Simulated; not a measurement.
# H3O (doublet): the correlation ladder at distance H1–H2 along a hydrogen transfer = 0.745 Å, 6-31G, part 2 of 2

Gaussian basis; 6-31G, core rule «outside noble gas», up to 1 orbitals frozen. The steps go on from the part before.

## Step 14: CASSCF and MRCISD+Q, 9 electrons in 7 orbitals

Input file in.yaml:

```yaml
crystal:
  periodic: [false, false, false]
  atoms:
    - {symbol: H, position_ang: [-1.797966, 0.049803, 0.000000]}
    - {symbol: H, position_ang: [-1.052966, 0.049803, 0.000000]}
    - {symbol: O, position_ang: [0.154034, 0.049803, 0.000000]}
    - {symbol: H, position_ang: [0.405893, -0.890147, 0.000000]}
basis:
  gaussian: {orbitals: 6-31G}
magnetization: {spin_polarized: false, initial_magnetization: 1}
correlation: {method: fic_mrcisd_q, electrons: outside_noble_gas, active_space: {window: {electrons: 9, orbitals: 7}, shells: [{species: H, l: s, shell: 1}, {species: O, l: s, shell: 2}, {species: O, l: p, shell: 2}]}}
```

The run is started by

```sh
$ dft run in.yaml --threads 1 --pin off --events-out ev --progress --plain --max-ram 2393MiB
```

The log of the run (excerpt; [...] marks lines left out):

```text
Functional definition: HF
  name "HF"
  cite "Fock, Z. Phys. 61, 126 (1930) doi:10.1007/BF01340294"
  parent pbe
[...]
268 factors; integrals over basis functions are off by at most 3.7e-8 eV
[...]
mean field -2079.84127381 eV, -76.4327570453 hartree, gradient 2.5e-6 eV, S^2 0.750000; 6 other end points of the search recorded, 0 dependent functions left out
reference -2079.84127381 eV, -76.4327570453 hartree; 6, 5 occupied and 9, 10 virtual orbitals, 268 factors
state -2081.48093148 eV, -76.4930133533 hartree
contracted CI cycle   1: correlation 0.00000000 eV, 0.0000000000 hartree, residual 1.43e1 eV
contracted CI cycle   2: correlation -2.14177851 eV, -0.0787089087 hartree, residual 3.08e0 eV
contracted CI cycle   3: correlation -2.25249707 eV, -0.0827777407 hartree, residual 7.80e-1 eV
contracted CI cycle   4: correlation -2.25986507 eV, -0.0830485094 hartree, residual 1.88e-1 eV
contracted CI cycle   5: correlation -2.26025685 eV, -0.0830629073 hartree, residual 4.06e-2 eV
contracted CI cycle   6: correlation -2.26027703 eV, -0.0830636489 hartree, residual 7.98e-3 eV
contracted CI cycle   7: correlation -2.26027778 eV, -0.0830636764 hartree, residual 1.56e-3 eV
contracted CI cycle   8: correlation -2.26027781 eV, -0.0830636775 hartree, residual 3.40e-4 eV
state -2081.48093148 eV, -76.4930133533 hartree; corrected -2083.80323463 eV, -76.5783564200 hartree
Total energy: -2083.80323463 eV, -76.5783564200 hartree
Checks for a lower state left out: starts, orbital_swaps
```

It took 0.6 s on 1 thread of Intel Xeon 6975P-C, shared host.

From the report: 390 determinants; active occupations 2.00, 2.00, 1.97, 1.97, 1.00, 0.03, 0.03.

## Step 15: CASSCF and NEVPT2, 9 electrons in 7 orbitals

Input file in.yaml:

```yaml
crystal:
  periodic: [false, false, false]
  atoms:
    - {symbol: H, position_ang: [-1.797966, 0.049803, 0.000000]}
    - {symbol: H, position_ang: [-1.052966, 0.049803, 0.000000]}
    - {symbol: O, position_ang: [0.154034, 0.049803, 0.000000]}
    - {symbol: H, position_ang: [0.405893, -0.890147, 0.000000]}
basis:
  gaussian: {orbitals: 6-31G}
magnetization: {spin_polarized: false, initial_magnetization: 1}
correlation: {method: sc_nevpt2, electrons: outside_noble_gas, active_space: {window: {electrons: 9, orbitals: 7}, shells: [{species: H, l: s, shell: 1}, {species: O, l: s, shell: 2}, {species: O, l: p, shell: 2}]}}
```

Launched as before.

The log of the run:

```text
Functional definition: HF
  name "HF"
  cite "Fock, Z. Phys. 61, 126 (1930) doi:10.1007/BF01340294"
  parent pbe
  exchange = exact_x
  correlation = 0
268 factors; integrals over basis functions are off by at most 3.7e-8 eV
mean field evaluation 1: about -2078.0284 eV, gradient 2.4e1 eV
mean field evaluation 2: about -2078.0306 eV, gradient 2.4e1 eV
mean field evaluation 4: about -2079.7100 eV, gradient 2.0e0 eV
mean field evaluation 8: about -2079.8409 eV, gradient 1.2e-1 eV
mean field evaluation 16: about -2078.8673 eV, gradient 2.1e-1 eV
mean field evaluation 32: about -2079.8391 eV, gradient 8.1e-1 eV
mean field -2079.84127381 eV, -76.4327570453 hartree, gradient 2.5e-6 eV, S^2 0.750000; 6 other end points of the search recorded, 0 dependent functions left out
reference -2079.84127381 eV, -76.4327570453 hartree; 6, 5 occupied and 9, 10 virtual orbitals, 268 factors
state -2081.48093148 eV, -76.4930133533 hartree
state -2081.48093148 eV, -76.4930133533 hartree; corrected -2083.44921665 eV, -76.5653464993 hartree
Total energy: -2083.44921665 eV, -76.5653464993 hartree
Checks for a lower state left out: starts, orbital_swaps
```

Wall time 0.3 s (1 thread of Intel Xeon 6975P-C, shared host).

From the report: 390 determinants; active occupations 2.00, 2.00, 1.97, 1.97, 1.00, 0.03, 0.03.

## Step 16: Full CI

Edit in.yaml of step 15 so:

```diff
@@ -10,2 +10,2 @@
 magnetization: {spin_polarized: false, initial_magnetization: 1}
-correlation: {method: sc_nevpt2, electrons: outside_noble_gas, active_space: {window: {electrons: 9, orbitals: 7}, shells: [{species: H, l: s, shell: 1}, {species: O, l: s, shell: 2}, {species: O, l: p, shell: 2}]}}
+correlation: {method: fci, electrons: outside_noble_gas}
```

The command is unchanged.

The log of the run (excerpt; [...] marks lines left out):

```text
Functional definition: HF
  name "HF"
  cite "Fock, Z. Phys. 61, 126 (1930) doi:10.1007/BF01340294"
  parent pbe
[...]
268 factors; integrals over basis functions are off by at most 3.7e-8 eV
[...]
mean field -2079.84127381 eV, -76.4327570453 hartree, gradient 2.5e-6 eV, S^2 0.750000; 6 other end points of the search recorded, 0 dependent functions left out
[...]
determinant -2079.84127381 eV, -76.4327570453 hartree, with singles and doubles -2083.77941083 eV, -76.5774809114 hartree
determinant -2078.86739492 eV, -76.3969676563 hartree, with singles and doubles -2082.19585810 eV, -76.5192864223 hartree
1 core orbitals not correlated: weight in the atoms' cores, before any rotation towards them, 1.000 or more for the frozen orbitals, at most 0.000 for the correlated occupied ones
reference -2079.84127381 eV, -76.4327570453 hartree; 5, 4 occupied and 9, 10 virtual orbitals, 268 factors
state -2083.83565057 eV, -76.5795476838 hartree
Total energy: -2083.83565057 eV, -76.5795476838 hartree
```

Wall time 5.5 s (1 thread of Intel Xeon 6975P-C, shared host).

From the report: 1,003,332 determinants, symmetry A'.

## Step 17: Natural occupations

Natural occupations of the FCI state about the gap (report; correlated orbitals 1 to 10): 1.988, 1.981, 1.967, 1.964, 1.000, 0.031, 0.027, 0.018, 0.011, 0.005. The count of effectively unpaired electrons, Σ n²(2 − n)², is 1.02; a single determinant of this spin has 1.

## Step 18: The ladder

The yardstick is full CI for this spin, exact in this basis with these frozen cores. Rows without a time come out of other runs: HF, MP2 and CCSD of CCSD(T), CCSDT of CCSDT(Q), CASSCF and MRCISD of the multireference runs.

Differences are taken before rounding.

```csv
method,energy from the lowest RHF (kcal/mol),from FCI (kcal/mol),time
RHF,0.00,+92.11,
UHF,-5.51,+86.61,
RMP2,-80.23,+11.88,
UMP2,-80.91,+11.20,
CISD,-86.28,+5.83,0.21 s
RCCSD,-90.83,+1.29,
UCCSD,-90.95,+1.17,
RCCSD(T),-91.76,+0.35,0.24 s
UCCSD(T),-91.77,+0.34,0.21 s
BCCD(T),-91.74,+0.37,0.3 s
RCCSDT,-91.88,+0.24,
UCCSDT,-91.89,+0.23,
CISDTQ,-91.95,+0.17,1.1 s
RCCSDT(Q),-92.11,0.00,1.4 s
UCCSDT(Q),-92.11,0.00,1.3 s
RCCSDTQ,-92.10,+0.01,12 s
UCCSDTQ,-92.11,0.00,11 s
CASSCF pair,-16.20,+75.91,
NEVPT2 pair,-85.05,+7.07,0.12 s
MRCISD pair,-87.90,+4.21,
MRCISD+Q pair,-90.76,+1.35,0.21 s
CASSCF valence,-37.81,+54.30,
NEVPT2 valence,-83.20,+8.91,0.3 s
MRCISD valence,-89.94,+2.18,
MRCISD+Q valence,-91.37,+0.75,0.6 s
FCI,-92.11,0,5.5 s
```

Among the levels timed on like hardware and quicker than the yardstick, those that no quicker one beats, quickest first: NEVPT2 pair (0.12 s, +7.07 kcal/mol); UCCSD(T) (0.21 s, +0.34 kcal/mol); CISDTQ (1.1 s, +0.17 kcal/mol); UCCSDT(Q) (1.3 s, 0.00 kcal/mol). Runs this short are mostly start-up, so their order is noise.

## Step 19: Summary of results

This closing draws on all 2 parts.

| quantity | value |
| --- | --- |
| FCI below the RHF energy | -3.9944 eV |
| RMP2 from FCI | +11.88 kcal/mol |
| UMP2 from FCI | +11.20 kcal/mol |
| RCCSD from FCI | +1.29 kcal/mol |
| RCCSD(T) from FCI | +0.35 kcal/mol |
| UCCSD(T) from FCI | +0.34 kcal/mol |
| RCCSDT(Q) from FCI | 0.00 kcal/mol |
| UCCSDT(Q) from FCI | 0.00 kcal/mol |
| NEVPT2 pair from FCI | +7.07 kcal/mol |
| MRCISD+Q pair from FCI | +1.35 kcal/mol |
| NEVPT2 valence from FCI | +8.91 kcal/mol |
| levels within 1 kcal/mol (43 meV) | RCCSD(T), UCCSD(T), BCCD(T), RCCSDT, UCCSDT, CISDTQ, RCCSDT(Q), UCCSDT(Q), RCCSDTQ, UCCSDTQ, MRCISD+Q valence |
| T1 diagnostic | 0.036 |
| effectively unpaired electrons | 1.02 |

What this shows: RCCSD(T) lands +0.35 kcal/mol from the yardstick (0.4 % of the correlation energy). One determinant dominates. Of the multireference levels listed MRCISD+Q valence comes nearest in total energy (+0.75 kcal/mol), which doesn't show that its space is the better one. These misses are within one basis, not against nature; the frozen cores of restricted and unrestricted runs differ, which can shift their rows.
